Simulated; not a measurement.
# C₄H₅N: single points with varied inputs

How do the results and run time of C₄H₅N respond when the settings are drawn wide?

Method: the settings change from run to run; program: unnamed code, Gaussian basis.

## (1) The relaxed structure

The structure was relaxed beforehand with PBE0-D4 in a triple-zeta def2 set.

10 atoms, charge 0, spin multiplicity 1.

Atoms are counted from 1 here; the program's logs count them from 0.

Bond lengths: C1–C2 1.206 Å, C1–H6 1.063 Å, C2–N3 1.330 Å, N3–C4 1.275 Å, C4–C5 1.484 Å, C4–H7 1.091 Å, C5–H8 1.090 Å, C5–H9 1.095 Å, C5–H10 1.095 Å. Angles: C2–C1–H6 179.9°, C1–C2–N3 174.3°, C2–N3–C4 122.0°, N3–C4–C5 127.3°, N3–C4–H7 115.5°, C5–C4–H7 117.2°, C4–C5–H8 111.6°, C4–C5–H9 109.8°, C4–C5–H10 109.8°, H8–C5–H9 109.4°, H8–C5–H10 109.5°, H9–C5–H10 106.5°.

Geometry (Å):

```mol
C4H5N
  3D, bonds by distance, orders not assigned

 10  9  0  0  0  0  0  0  0  0999 V2000
   -1.2879    1.8431    1.0228 C   0  0
   -1.2198    0.7805    0.4575 C   0  0
   -1.2768   -0.3947   -0.1632 N   0  0
   -0.2263   -1.0174   -0.5284 C   0  0
    1.1823   -0.5869   -0.3474 C   0  0
   -1.3465    2.7802    1.5212 H   0  0
   -0.3958   -1.9720   -1.0282 H   0  0
    1.2460    0.3779    0.1554 H   0  0
    1.7281   -1.3371    0.2335 H   0  0
    1.6798   -0.5247   -1.3204 H   0  0
  1  2  8  0
  2  3  8  0
  3  4  8  0
  4  5  8  0
  1  6  8  0
  4  7  8  0
  5  8  8  0
  5  9  8  0
  5 10  8  0
M  END
```

## (2) r2SCAN50/6-31G

Set apart from the defaults: atoms shaken by 0.15 Å.

File in.yaml:

```yaml
crystal:
  periodic: [false, false, false]
  atoms:
    - {symbol: C, position_ang: [-1.411599, 1.765936, 1.084293]}
    - {symbol: C, position_ang: [-1.142570, 0.949860, 0.575727]}
    - {symbol: N, position_ang: [-1.488097, -0.411547, -0.087308]}
    - {symbol: C, position_ang: [-0.540666, -0.861180, -0.612413]}
    - {symbol: C, position_ang: [0.925955, -0.582061, -0.431207]}
    - {symbol: H, position_ang: [-1.191234, 2.843263, 1.263179]}
    - {symbol: H, position_ang: [-0.587949, -2.091651, -1.088507]}
    - {symbol: H, position_ang: [1.222714, 0.538023, 0.095489]}
    - {symbol: H, position_ang: [1.666882, -1.318655, 0.134056]}
    - {symbol: H, position_ang: [1.754788, -0.590157, -1.358966]}
basis:
  gaussian: {orbitals: 6-31G}
hamiltonian: {xc: {name: r2SCAN50}}
```

Command:

```
dft run in.yaml --threads 2 --pin off --events-out ev --progress --plain --max-ram 4352MiB
```

Output:

```text
Functional definition: r2SCAN50
  name "r2SCAN50"
  cite "Bursch, Neugebauer, Ehlert & Grimme, J. Chem. Phys. 156, 134105 (2022) doi:10.1063/5.0086040"
  cite "Furness, Kaplan, Ning, Perdew & Sun, J. Phys. Chem. Lett. 11, 8208 (2020) doi:10.1021/acs.jpclett.0c02405"
  cite "Furness, Kaplan, Ning, Perdew & Sun, J. Phys. Chem. Lett. 11, 9248 (2020) doi:10.1021/acs.jpclett.0c03077"
  parent r2scan
  parameter a = 0.5
  parameter k0 = 0.174
  parameter k1 = 0.065
  parameter a1 = 4.9479
  exchange = (1 - a)*r2scan_x(k0 = k0, k1 = k1, a1 = a1) + a*exact_x
  correlation = r2scan_c
799 factors; integrals over basis functions are off by at most 2.2e-4 eV
mean field evaluation 1: about -5698.2873 eV, gradient 3.6e1 eV
mean field evaluation 2: about -5700.1820 eV, gradient 2.6e1 eV
mean field evaluation 4: about -5701.9454 eV, gradient 2.1e0 eV
mean field evaluation 8: about -5701.9593 eV, gradient 8.1e-2 eV
mean field -5701.95929793 eV, -209.5431392720 hartree, gradient 6.4e-5 eV, S^2 0.000000; 0 other end points of the search recorded, 0 dependent functions left out
reference -5701.95930177 eV, -209.5431394132 hartree; 18, 18 occupied and 37, 37 virtual orbitals, 799 factors
Total energy: -5701.95930177 eV, -209.5431394132 hartree
```

Wall time 1.4 s (2 threads of Arm Neoverse V2, shared host).

## (3) wB97X/def2-TZVP

Options: multiplicity 3, density fitting with cc-pVTZ-jkfit.

File in.yaml:

```yaml
crystal:
  periodic: [false, false, false]
  atoms:
    - {symbol: C, position_ang: [-1.287915, 1.843132, 1.022794]}
    - {symbol: C, position_ang: [-1.219804, 0.780501, 0.457547]}
    - {symbol: N, position_ang: [-1.276772, -0.394705, -0.163185]}
    - {symbol: C, position_ang: [-0.226286, -1.017430, -0.528352]}
    - {symbol: C, position_ang: [1.182276, -0.586874, -0.347432]}
    - {symbol: H, position_ang: [-1.346516, 2.780221, 1.521224]}
    - {symbol: H, position_ang: [-0.395832, -1.971973, -1.028160]}
    - {symbol: H, position_ang: [1.246042, 0.377853, 0.155362]}
    - {symbol: H, position_ang: [1.728099, -1.337087, 0.233485]}
    - {symbol: H, position_ang: [1.679809, -0.524736, -1.320384]}
basis:
  gaussian: {orbitals: def2-TZVP, fitting: {mean_field: cc-pVTZ-jkfit}}
magnetization: {spin_polarized: true, initial_magnetization: 2}
hamiltonian: {xc: {name: wB97X}}
```

Same command.

Output, shortened:

```text
Functional definition: wB97X
  name "wB97X"
  cite "Chai & Head-Gordon, J. Chem. Phys. 128, 084106 (2008) doi:10.1063/1.2834918"
  cite "Becke, J. Chem. Phys. 107, 8554 (1997) doi:10.1063/1.475007"
[...]
  # The coefficients of nought are those of the uniform gas.
[...]
      + exact_x_lr(omega)
[...]
      + integral(e_c_pw_opposite_spin*poly(b97_u_opposite, 1, cos1, cos2, cos3, cos4))
545 factors; integrals over basis functions are off by at most 4.8e-1 eV
545 factors; integrals over basis functions are off by at most 9.5e-7 eV
[...]
mean field -5713.60004184 eV, -209.9709287204 hartree, gradient 3.3e-6 eV, S^2 2.037767; 2 other end points of the search recorded, 0 dependent functions left out
reference -5713.60001166 eV, -209.9709276113 hartree; 19, 17 occupied and 166, 168 virtual orbitals, 545 factors
Total energy: -5713.60001166 eV, -209.9709276113 hartree
```

Wall time 33 s (2 threads of Arm Neoverse V2, shared host); peak memory 0.62 GiB.

⟨S²⟩ 2.038.

## (4) wB97X-V/cc-pVTZ-DK

This run has high accuracy.

in.yaml: that of step 3 with these lines changed.

```diff
@@ -14,4 +14,4 @@
 basis:
-  gaussian: {orbitals: def2-TZVP, fitting: {mean_field: cc-pVTZ-jkfit}}
-magnetization: {spin_polarized: true, initial_magnetization: 2}
-hamiltonian: {xc: {name: wB97X}}
+  gaussian: {orbitals: cc-pVTZ-DK}
+hamiltonian: {xc: {name: wB97X-V}}
+accuracy: high
```

The command is unchanged.

Output, shortened:

```text
Functional definition: wB97X-V
  name "wB97X-V"
  cite "Mardirossian & Head-Gordon, Phys. Chem. Chem. Phys. 16, 9904 (2014) doi:10.1039/C3CP54374A"
  cite "Becke, J. Chem. Phys. 107, 8554 (1997) doi:10.1063/1.475007"
  cite "Vydrov & Van Voorhis, J. Chem. Phys. 133, 244103 (2010) doi:10.1063/1.3521275"
[...]
      + integral(e_c_pw_opposite_spin*poly(b97_u_opposite, cos0, cos1)) + vv10(b, c)
3834 factors; integrals over basis functions are off by at most 1.5e-8 eV
444 factors; integrals over basis functions are off by at most 1.9e-9 eV
[...]
mean field -5719.36843955 eV, -210.1829134262 hartree, gradient 5.3e-8 eV, S^2 0.000000; 0 other end points of the search recorded, 0 dependent functions left out
reference -5719.36843937 eV, -210.1829134196 hartree; 18, 18 occupied and 202, 202 virtual orbitals, 3834 factors
Total energy: -5719.36843937 eV, -210.1829134196 hartree
Relativity: scalar
```

It took 48 s on 2 threads of Arm Neoverse V2, shared host; peak memory 1.6 GiB.

## (5) CCSD/def2-TZVP

Set apart from the defaults: 2 DIIS vectors, high accuracy.

in.yaml: that of step 4 with these lines changed.

```diff
@@ -14,4 +14,5 @@
 basis:
-  gaussian: {orbitals: cc-pVTZ-DK}
-hamiltonian: {xc: {name: wB97X-V}}
+  gaussian: {orbitals: def2-TZVP}
+hamiltonian: {xc: {name: HF}}
+correlation: {method: ccsd, diis_vectors: 2}
 accuracy: high
```

Same command.

Output, shortened:

```text
Functional definition: HF
  name "HF"
  cite "Fock, Z. Phys. 61, 126 (1930) doi:10.1007/BF01340294"
  parent pbe
[...]
3300 factors; integrals over basis functions are off by at most 6.5e-9 eV
[...]
mean field -5682.17892972 eV, -208.8162241480 hartree, gradient 1.6e-8 eV, S^2 0.000000; 0 other end points of the search recorded, 0 dependent functions left out; unrestricted orbitals would lower it
5 core orbitals not correlated: weight in the atoms' cores, before any rotation towards them, 1.000 or more for the frozen orbitals, at most 0.000 for the correlated occupied ones
reference -5682.17892972 eV, -208.8162241480 hartree; 13, 13 occupied and 167, 167 virtual orbitals, 3300 factors
second order -22.22732391 eV of doubles, -0.00000000 eV of singles
cycle   1  -22.18890069 eV  change    3.8e-2 eV  update   1.2e-1
[...]
cycle  27  -22.97952395 eV  change  -9.5e-11 eV  update   1.9e-9
Total energy: -5705.15845367 eV, -209.6607060771 hartree
```

It took 5.9 min on 2 threads of Arm Neoverse V2, shared host; peak memory 3.9 GiB.

T1 0.014.

## (6) PBE-QIDH/def2-SVP

Options: charge -1, multiplicity 2, high accuracy.

in.yaml: that of step 5 with these lines changed.

```diff
@@ -14,5 +14,6 @@
 basis:
-  gaussian: {orbitals: def2-TZVP}
-hamiltonian: {xc: {name: HF}}
-correlation: {method: ccsd, diis_vectors: 2}
+  gaussian: {orbitals: def2-SVP}
+total_charge: -1
+magnetization: {spin_polarized: true, initial_magnetization: 1}
+hamiltonian: {xc: {name: PBE-QIDH}}
 accuracy: high
```

Same command.

Output, shortened:

```text
Functional definition: PBE-QIDH
  name "PBE-QIDH"
  cite "Brémond, Sancho-García, Pérez-Jiménez & Adamo, J. Chem. Phys. 141, 031101 (2014) doi:10.1063/1.4890314"
  cite "Perdew, Burke & Ernzerhof, Phys. Rev. Lett. 77, 3865 (1996) doi:10.1103/PhysRevLett.77.3865"
[...]
2271 factors; integrals over basis functions are off by at most 6.0e-9 eV
[...]
mean field -5694.99528362 eV, -209.2872164667 hartree, gradient 3.5e-8 eV, S^2 0.768854; 0 other end points of the search recorded, 0 dependent functions left out
5 core orbitals not correlated: weight in the atoms' cores, before any rotation towards them, 1.000 or more for the frozen orbitals, at most 0.000 for the correlated occupied ones
reference -5694.99528470 eV, -209.2872165062 hartree; 14, 13 occupied and 76, 77 virtual orbitals, 2271 factors
second order -21.26289387 eV of doubles, -0.00000000 eV of singles
Total energy: -5702.08291599 eV, -209.5476821519 hartree
```

It took 7.5 s on 2 threads of Arm Neoverse V2, shared host; peak memory 0.44 GiB.

⟨S²⟩ 0.769.

## (7) r2SCANh/def2-SVP

This run has charge -1, multiplicity 2, finite nuclei.

in.yaml: that of step 6 with these lines changed.

```diff
@@ -14,6 +14,6 @@
 basis:
-  gaussian: {orbitals: def2-SVP}
+  gaussian: {orbitals: def2-SVP, nuclear_model: gaussian}
 total_charge: -1
 magnetization: {spin_polarized: true, initial_magnetization: 1}
-hamiltonian: {xc: {name: PBE-QIDH}}
-accuracy: high
+hamiltonian: {xc: {name: r2SCANh}}
+output: {forces: true}
```

Same command.

Output, shortened:

```text
Functional definition: r2SCANh
  name "r2SCANh"
  cite "Bursch, Neugebauer, Ehlert & Grimme, J. Chem. Phys. 156, 134105 (2022) doi:10.1063/5.0086040"
  cite "Furness, Kaplan, Ning, Perdew & Sun, J. Phys. Chem. Lett. 11, 8208 (2020) doi:10.1021/acs.jpclett.0c02405"
  cite "Furness, Kaplan, Ning, Perdew & Sun, J. Phys. Chem. Lett. 11, 9248 (2020) doi:10.1021/acs.jpclett.0c03077"
  parent r2scan
[...]
985 factors; integrals over basis functions are off by at most 1.5e-3 eV
[...]
mean field -5707.90493200 eV, -209.7616372940 hartree, gradient 8.4e-5 eV, S^2 0.758094; 0 other end points of the search recorded, 0 dependent functions left out
[...]
reference -5707.90494105 eV, -209.7616376268 hartree; 19, 18 occupied and 76, 77 virtual orbitals, 985 factors
Total energy: -5707.90494105 eV, -209.7616376268 hartree
Atom 0 at    -1.287915     1.843132     1.022794 Å, force    -0.121710     3.352798     1.780358 eV/Å
Atom 1 at    -1.219804     0.780501     0.457547 Å, force    -0.378395    -4.824968    -2.543692 eV/Å
Atom 2 at    -1.276772    -0.394705    -0.163185 Å, force    -3.912837     4.425498     2.478823 eV/Å
Atom 3 at    -0.226286    -1.017430    -0.528352 Å, force     3.373567    -2.575981    -1.488795 eV/Å
Atom 4 at     1.182276    -0.586874    -0.347432 Å, force    -0.372593    -0.452175    -0.222730 eV/Å
Atom 5 at    -1.346516     2.780221     1.521224 Å, force    -0.007779     0.187716     0.099689 eV/Å
Atom 6 at    -0.395832    -1.971973    -1.028160 Å, force     0.166172    -0.449241    -0.243023 eV/Å
Atom 7 at     1.246042     0.377853     0.155362 Å, force     0.025653     0.300619     0.156073 eV/Å
Atom 8 at     1.728099    -1.337087     0.233485 Å, force     0.628083    -0.168799     0.350908 eV/Å
Atom 9 at     1.679809    -0.524736    -1.320384 Å, force     0.599840     0.204533    -0.367611 eV/Å
Dipole moment:     0.544371    -0.130694    -0.087592 e Å
```

Wall time 4.2 s (2 threads of Arm Neoverse V2, shared host); peak memory 0.27 GiB.

Largest force 6.406 eV/Å, ⟨S²⟩ 0.758.

## (8) r2SCAN50/pcseg-2

Options: charge +1, multiplicity 2, atoms shaken by 0.15 Å, a point charge of 1.00 e beside it, D3(BJ) with three-body dispersion.

File in.yaml:

```yaml
crystal:
  periodic: [false, false, false]
  atoms:
    - {symbol: C, position_ang: [-0.970728, 1.844589, 0.923384]}
    - {symbol: C, position_ang: [-1.378352, 1.070132, 0.450266]}
    - {symbol: N, position_ang: [-1.162274, -0.266282, -0.331208]}
    - {symbol: C, position_ang: [-0.224177, -0.775086, -0.371117]}
    - {symbol: C, position_ang: [1.168215, -0.293796, -0.316495]}
    - {symbol: H, position_ang: [-1.355578, 2.667310, 1.350880]}
    - {symbol: H, position_ang: [-0.423274, -2.043533, -1.283195]}
    - {symbol: H, position_ang: [1.216232, 0.307862, 0.323718]}
    - {symbol: H, position_ang: [1.528998, -1.026123, 0.262718]}
    - {symbol: H, position_ang: [1.722104, -0.468955, -1.153819]}
basis:
  gaussian: {orbitals: pcseg-2, point_charges: [{charge: 1.00, position_ang: [4.992, 0.175, -0.485]}]}
total_charge: 1
magnetization: {spin_polarized: true, initial_magnetization: 1}
hamiltonian: {xc: {name: r2SCAN50}, dispersion: d3bjatm}
output: {forces: true}
```

The command is unchanged.

Output, shortened:

```text
Functional definition: r2SCAN50
  name "r2SCAN50"
  cite "Bursch, Neugebauer, Ehlert & Grimme, J. Chem. Phys. 156, 134105 (2022) doi:10.1063/5.0086040"
  cite "Furness, Kaplan, Ning, Perdew & Sun, J. Phys. Chem. Lett. 11, 8208 (2020) doi:10.1021/acs.jpclett.0c02405"
  cite "Furness, Kaplan, Ning, Perdew & Sun, J. Phys. Chem. Lett. 11, 9248 (2020) doi:10.1021/acs.jpclett.0c03077"
  parent r2scan
[...]
1164 factors; their error is unknown
[...]
mean field -5691.23295768 eV, -209.1489535383 hartree, gradient 5.0e-5 eV, S^2 0.807013; 0 other end points of the search recorded, 0 dependent functions left out
[...]
reference -5691.23296732 eV, -209.1489538926 hartree; 18, 17 occupied and 202, 203 virtual orbitals, 1164 factors
Total energy: -5691.30536888 eV, -209.1516146010 hartree
Atom 0 at    -0.970728     1.844589     0.923384 Å, force    12.558643    30.107432    18.177069 eV/Å
Atom 1 at    -1.378352     1.070132     0.450266 Å, force   -13.072494   -37.431239   -22.737136 eV/Å
Atom 2 at    -1.162274    -0.266282    -0.331208 Å, force   -16.539030    12.754092     4.935965 eV/Å
Atom 3 at    -0.224177    -0.775086    -0.371117 Å, force    14.328796    -9.105091    -5.287777 eV/Å
Atom 4 at     1.168215    -0.293796    -0.316495 Å, force    -2.586474    -9.705634    -6.300378 eV/Å
Atom 5 at    -1.355578     2.667310     1.350880 Å, force     0.943857     3.249429     1.917469 eV/Å
Atom 6 at    -0.423274    -2.043533    -1.283195 Å, force     0.390983     1.820412     1.731419 eV/Å
Atom 7 at     1.216232     0.307862     0.323718 Å, force     0.698562    10.807850     7.903229 eV/Å
Atom 8 at     1.528998    -1.026123     0.262718 Å, force     1.962887    -3.433748     2.140617 eV/Å
Atom 9 at     1.722104    -0.468955    -1.153819 Å, force     0.820420     0.851838    -2.466334 eV/Å
Dipole moment:    -0.006450    -0.473907    -0.184473 e Å
```

Wall time 13 s (2 threads of Arm Neoverse V2, shared host); peak memory 0.59 GiB.

Largest force 45.705 eV/Å, ⟨S²⟩ 0.807.

## (9) B3LYP/6-31++G**

This run has unrestricted orbitals, D3(BJ) dispersion.

File in.yaml:

```yaml
crystal:
  periodic: [false, false, false]
  atoms:
    - {symbol: C, position_ang: [-1.287915, 1.843132, 1.022794]}
    - {symbol: C, position_ang: [-1.219804, 0.780501, 0.457547]}
    - {symbol: N, position_ang: [-1.276772, -0.394705, -0.163185]}
    - {symbol: C, position_ang: [-0.226286, -1.017430, -0.528352]}
    - {symbol: C, position_ang: [1.182276, -0.586874, -0.347432]}
    - {symbol: H, position_ang: [-1.346516, 2.780221, 1.521224]}
    - {symbol: H, position_ang: [-0.395832, -1.971973, -1.028160]}
    - {symbol: H, position_ang: [1.246042, 0.377853, 0.155362]}
    - {symbol: H, position_ang: [1.728099, -1.337087, 0.233485]}
    - {symbol: H, position_ang: [1.679809, -0.524736, -1.320384]}
basis:
  gaussian: {orbitals: "6-31++G**"}
magnetization: {spin_polarized: true, initial_magnetization: 0}
hamiltonian: {xc: {name: B3LYP}, dispersion: d3bj}
output: {forces: true}
```

Same command.

Output, shortened:

```text
Functional definition: B3LYP
  name "B3LYP"
  cite "Stephens, Devlin, Chabalowski & Frisch, J. Phys. Chem. 98, 11623 (1994) doi:10.1021/j100096a001"
  cite "Becke, Phys. Rev. A 38, 3098 (1988) doi:10.1103/PhysRevA.38.3098"
  cite "Lee, Yang & Parr, Phys. Rev. B 37, 785 (1988) doi:10.1103/PhysRevB.37.785"
  cite "Vosko, Wilk & Nusair, Can. J. Phys. 58, 1200 (1980) doi:10.1139/p80-159"
[...]
1135 factors; integrals over basis functions are off by at most 1.2e-3 eV
[...]
mean field -5717.31310853 eV, -210.1073814046 hartree, gradient 2.3e-5 eV, S^2 0.000000; 0 other end points of the search recorded, 0 dependent functions left out
[...]
reference -5717.31344431 eV, -210.1073937443 hartree; 18, 18 occupied and 107, 107 virtual orbitals, 1135 factors
Total energy: -5717.63591869 eV, -210.1192444591 hartree
Atom 0 at    -1.287915     1.843132     1.022794 Å, force    -0.055519     0.888537     0.472680 eV/Å
Atom 1 at    -1.219804     0.780501     0.457547 Å, force     0.026163    -0.466677    -0.248800 eV/Å
Atom 2 at    -1.276772    -0.394705    -0.163185 Å, force    -0.630468    -0.045514    -0.002358 eV/Å
Atom 3 at    -0.226286    -1.017430    -0.528352 Å, force     0.251263    -0.469915    -0.258213 eV/Å
Atom 4 at     1.182276    -0.586874    -0.347432 Å, force     0.262711     0.054681     0.020843 eV/Å
Atom 5 at    -1.346516     2.780221     1.521224 Å, force    -0.009947     0.055054     0.029570 eV/Å
Atom 6 at    -0.395832    -1.971973    -1.028160 Å, force     0.005766    -0.047914    -0.025356 eV/Å
Atom 7 at     1.246042     0.377853     0.155362 Å, force     0.036831     0.057766     0.029127 eV/Å
Atom 8 at     1.728099    -1.337087     0.233485 Å, force     0.058834    -0.047225     0.056503 eV/Å
Atom 9 at     1.679809    -0.524736    -1.320384 Å, force     0.054366     0.021208    -0.073996 eV/Å
Dipole moment:     0.535322    -0.118288    -0.080360 e Å
```

Run time: 3.9 s. Hardware: 2 threads of Arm Neoverse V2, shared host; peak memory 0.31 GiB.

Largest force 1.008 eV/Å, dipole 2.66 D, ⟨S²⟩ 0.000.

## (10) SPW92/aug-cc-pVDZ

This run has atoms shaken by 0.03 Å, a point charge of 0.50 e beside it, high accuracy.

File in.yaml:

```yaml
crystal:
  periodic: [false, false, false]
  atoms:
    - {symbol: C, position_ang: [-1.290794, 1.802088, 0.987348]}
    - {symbol: C, position_ang: [-1.254964, 0.716118, 0.491372]}
    - {symbol: N, position_ang: [-1.290869, -0.363594, -0.150471]}
    - {symbol: C, position_ang: [-0.233760, -1.021196, -0.511924]}
    - {symbol: C, position_ang: [1.238665, -0.578247, -0.384565]}
    - {symbol: H, position_ang: [-1.317861, 2.788757, 1.575912]}
    - {symbol: H, position_ang: [-0.403131, -1.946735, -1.066771]}
    - {symbol: H, position_ang: [1.234913, 0.362251, 0.149835]}
    - {symbol: H, position_ang: [1.689954, -1.369069, 0.266805]}
    - {symbol: H, position_ang: [1.693817, -0.536906, -1.321188]}
basis:
  gaussian: {orbitals: aug-cc-pVDZ, point_charges: [{charge: 0.50, position_ang: [5.753, 0.121, -0.298]}]}
hamiltonian: {xc: {name: SPW92}}
accuracy: high
output: {forces: true}
```

Launched as before.

Output, shortened:

```text
Functional definition: SPW92
  name "SPW92"
  cite "Dirac, Proc. Camb. Phil. Soc. 26, 376 (1930) doi:10.1017/S0305004100016108"
  cite "Slater, Phys. Rev. 81, 385 (1951) doi:10.1103/PhysRev.81.385"
  cite "Perdew & Wang, Phys. Rev. B 45, 13244 (1992) doi:10.1103/PhysRevB.45.13244"
[...]
3049 factors; integrals over basis functions are off by at most 3.3e-9 eV
[...]
mean field -5665.07851081 eV, -208.1877953441 hartree, gradient 2.1e-8 eV, S^2 0.000000; 0 other end points of the search recorded, 0 dependent functions left out
[...]
reference -5665.07851979 eV, -208.1877956742 hartree; 18, 18 occupied and 142, 142 virtual orbitals, 3049 factors
Total energy: -5665.07851979 eV, -208.1877956742 hartree
Atom 0 at    -1.290794     1.802088     0.987348 Å, force    -0.167756     5.321458     3.091494 eV/Å
Atom 1 at    -1.254964     0.716118     0.491372 Å, force     0.281449     0.138570    -0.163443 eV/Å
Atom 2 at    -1.290869    -0.363594    -0.150471 Å, force     0.740330    -3.755954    -1.552970 eV/Å
Atom 3 at    -0.233760    -1.021196    -0.511924 Å, force     0.653879     0.868618    -0.492318 eV/Å
Atom 4 at     1.238665    -0.578247    -0.384565 Å, force    -2.983971    -1.434050     2.596664 eV/Å
Atom 5 at    -1.317861     2.788757     1.575912 Å, force    -0.002936    -1.862162    -1.193126 eV/Å
Atom 6 at    -0.403131    -1.946735    -1.066771 Å, force    -0.145046    -0.468168    -0.161322 eV/Å
Atom 7 at     1.234913     0.362251     0.149835 Å, force     0.249270     0.896831     0.342292 eV/Å
Atom 8 at     1.689954    -1.369069     0.266805 Å, force     0.255127     0.235330    -0.271646 eV/Å
Atom 9 at     1.693817    -0.536906    -1.321188 Å, force     1.116396     0.052419    -2.200749 eV/Å
Dipole moment:     0.341799    -0.087140    -0.046824 e Å
```

Run time: 8.5 s. Hardware: 2 threads of Arm Neoverse V2, shared host; peak memory 0.63 GiB.

Largest force 6.157 eV/Å, dipole 1.71 D.

## (11) All runs side by side

| level | charge | multiplicity | geometry | functions | energy (eV) | time |
| --- | --- | --- | --- | --- | --- | --- |
| r2SCAN50/6-31G | 0 | 1 | shaken | 55 | -5701.959 | 1.4 s |
| wB97X/def2-TZVP | 0 | 3 | relaxed | 185 | -5713.600 | 33 s |
| wB97X-V/cc-pVTZ-DK | 0 | 1 | relaxed | 220 | -5719.368 | 48 s |
| CCSD/def2-TZVP | 0 | 1 | relaxed | 185 | -5705.158 | 5.9 min |
| PBE-QIDH/def2-SVP | -1 | 2 | relaxed | 95 | -5702.083 | 7.5 s |
| r2SCANh/def2-SVP | -1 | 2 | relaxed | 95 | -5707.905 | 4.2 s |
| r2SCAN50/pcseg-2 | 1 | 2 | shaken, point charge | 220 | -5691.305 | 13 s |
| B3LYP/6-31++G** | 0 | 1 | relaxed | 125 | -5717.636 | 3.9 s |
| SPW92/aug-cc-pVDZ | 0 | 1 | shaken, point charge | 160 | -5665.079 | 8.5 s |

## (12) What came out

| quantity | value |
| --- | --- |
| runs | 9 |
| quickest | r2SCAN50/6-31G, 1.4 s |
| slowest | CCSD/def2-TZVP, 5.9 min |
| spread of total energies, same state and geometry | 14.2 eV |

Run time spans a factor of 253, from r2SCAN50/6-31G to CCSD/def2-TZVP. The jobs differ in tasks and options as well as level. At the PBE0-D4/def2-TZVP geometry and in the same state, runs without warnings or point charges leave forces up to 1.01 eV/Å (B3LYP/6-31++G**).
